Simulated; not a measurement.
TaAl₃: computed property card

TaAl₃:
```cif
data_Al6Ta2
_chemical_formula_sum 'Ta2 Al6'
_space_group_name_H-M_alt 'I4/mmm'
_space_group_IT_number 139
_space_group_name_Hall '-I 4 2'
_cell_length_a 3.83570
_cell_length_b 3.83570
_cell_length_c 8.50452
_cell_angle_alpha 90.000
_cell_angle_beta 90.000
_cell_angle_gamma 90.000
loop_
_atom_site_label
_atom_site_type_symbol
_atom_site_symmetry_multiplicity
_atom_site_Wyckoff_symbol
_atom_site_fract_x
_atom_site_fract_y
_atom_site_fract_z
_atom_site_occupancy
Ta1 Ta 2 a 0.00000 0.00000 0.00000 1
Al1 Al 2 b 0.00000 0.00000 0.50000 1
Al2 Al 4 d 0.00000 0.50000 0.25000 1
```
(The calculation used a cell of 4 atoms; values per cell refer to that cell.)

Space group I4/mmm (No. 139); conventional cell a = b = 3.836 Å, c = 8.505 Å, α = β = γ = 90.00°.

Method: the unnamed program at the r²SCAN level (PAW). The cell and atoms are relaxed at this level. Other levels are named where they apply.

**Cell and energy**

- Volume per atom: 15.64 Å³
- Density: 6.95 g/cm³
- Formation energy from the elements (no fitted shifts): -36 kJ/mol-atom

**Electronic structure**

- Electronic character: metallic (no gap)
- Density of states at the Fermi level: 0.15 states/eV per atom (mean over ±0.08 eV)

Measured values beside these (the calculation is for a static lattice, so differences also hold thermal and zero-point effects unless the basis says static lattice):

| quantity | measured | r²SCAN | basis and source |
|---|---|---|---|
| ΔH_f (eV/atom) | -0.31 | -0.37 | room temperature; 298 K; as given in Amanda Wang, Ryan Kingsbury, Matthew McDermott et al., Scientific Reports (2021), doi:10.1038/s41598-021-94550-5 |

The first step of the workflow began from a Materials Project structure, measured or hypothetical; the Crystallography Open Database files this formula in space group No. 139, but the cells were not matched. Whether it is the stable phase at ambient conditions was not checked. Symmetry was held in the r²SCAN relaxation; its stability against distortions is not shown here. No spin polarisation was allowed. Axis ratios of metals converge slowly with the k-mesh, so a and c are less sure than the volume. The references are the lowest solids computed at this level, not always the standard phases. Scalar-relativistic: spin–orbit coupling is off unless named, which matters more the heavier the elements.

Potentials: the later of the program's two PAW sets.
